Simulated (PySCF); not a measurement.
How well do the runs reproduce experiment for C4H4O2?

**The experiment to reproduce.**

NIST CCCBDB Release 22 (SRD 101), experimental dipoles lists, for the gas: dipole moment (dielectric constant and refractivity) 3.53 D.

How close the calculation comes is told at the end.

C4H4O2.
Atom-mapped SMILES: `[CH2:1]=[C:2]1[CH2:3][C:4](=[O:5])[O:6]1` (hydrogens: H7, H8 on C1; H9, H10 on C3)

Geometry (PBE0-D3(BJ)/def2-SVP, Å), atoms numbered from 1 in this order:
```
atom  x, y, z in Å
C1     1.654   -0.430    0.526
C2     0.438    0.004    0.236
C3    -0.724   -0.341   -0.653
C4    -1.332    0.889    0.010
O5    -2.331    1.518   -0.015
O6    -0.210    1.112    0.781
H7     2.268    0.090    1.262
H8     2.050   -1.315    0.027
H9    -0.563   -0.243   -1.736
H10   -1.250   -1.283   -0.436
```

Runs made with PySCF (gas phase, on this PBE0-D3(BJ)/def2-SVP geometry; no spin–orbit coupling):

```
                             level                                                                     job  basis functions  wall time
PBE0-D3(BJ)/def2-SVP, grid level 1                             geometry optimisation from an MMFF94s start              104       32 s
                     PBE0/pcSseg-1         shieldings, ring-centre shieldings, charges and field gradients              122      8.9 s
                  wB97X-D/pcSseg-2                                      shieldings, ring-centre shieldings              272       36 s
                       B3LYP/pcJ-1  spin–spin couplings from 8 perturbed nuclei, spin–dipole term left out              202       16 s
```

Hardware: one thread, Arm Neoverse V1, shared host.

## Comparison

**Dipole moment.** Measured: 3.53 D (NIST CCCBDB Release 22 (SRD 101), experimental dipoles).

```
               level  computed (D)  computed − measured (D)  % (from the printed values)
PBE0-D3(BJ)/def2-SVP          3.43                    -0.10                           -3
       PBE0/pcSseg-1          3.61                    +0.08                           +2
    wB97X-D/pcSseg-2          3.63                    +0.10                           +3
         B3LYP/pcJ-1          3.61                    +0.08                           +2
```

The computed dipoles belong to one fixed geometry; measured ones are averaged over vibrations unless marked μe. Magnitudes are compared, not signs.

No measured geometry was used, and the causes of the misses weren't examined.
